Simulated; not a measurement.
In DFT-r²SCAN with PAW potentials, MgB2 in the hexagonal phase (P6/mmm; Mg on 1a, B on 2d) relaxes to a = 3.065 Å, c = 3.523 Å. Against the elements it lies at -182 meV/atom, with no fitted shifts.

Electronic character: metallic (no gap).

Measured, for comparison: a (Å) 3.083 [room temperature; 300 K; as given in I. Loa, K. Kunc, K. Syassen et al., Physical review. B, Condensed matter (2002), arXiv:cond-mat/0206051] against 3.065; c (Å) 3.521 [room temperature; 300 K; as given in I. Loa, K. Kunc, K. Syassen et al., Physical review. B, Condensed matter (2002), arXiv:cond-mat/0206051] against 3.523; ΔH_f (eV/atom) -0.32 [room temperature; 298 K; as given in Amanda Wang, Ryan Kingsbury, Matthew McDermott et al., Scientific Reports (2021), doi:10.1038/s41598-021-94550-5] against -0.18. The calculation is for a static lattice.

Symmetry was held in the r²SCAN relaxation. The references are the lowest solids computed at this level, not always the standard phases.

Potentials: the later of the program's two PAW sets.
